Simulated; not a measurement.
According to r²SCAN (plane waves, PAW), Cr in the bcc (W type) structure (Im-3m) relaxes to a = 2.959 Å.

Electronic character: metallic (no gap). The magnetic state found is antiferromagnetic.

The bulk modulus is 108 GPa. The elastic constants imply a Debye temperature near 590 K.

Measured, for comparison: a (Å) 2.877 [static lattice; 0 K; as given in H. Levämäki, M. P. J. Punkkinen, K. Kokko et al., Physical Review B (2014), arXiv:1402.3671] against 2.959; B₀ (GPa) 194 [static lattice; 0 K; sources disagree; as given in H. Levämäki, M. P. J. Punkkinen, K. Kokko et al., Physical Review B (2014), arXiv:1402.3671] against 108. The calculation is for a static lattice.

Symmetry was held in the r²SCAN relaxation, as lowered by the spin order. The final state is antiferromagnetic, chosen from 3 collinear starts compared on coarse meshes (ties went to the first, and starts can fall back to one state), not a proven ground state. Textbook magnetic order: a spin-density-wave antiferromagnet. Other orbital occupations within this spin state were not tried. For itinerant 3d metals, meta-GGAs of the SCAN family and hybrids are commonly reported to give too large moments. As this level gives no gap, shear constants depend on the k-mesh and smearing (Fermi–Dirac, 0.1 eV here).

Potentials: the later of the program's two PAW sets.
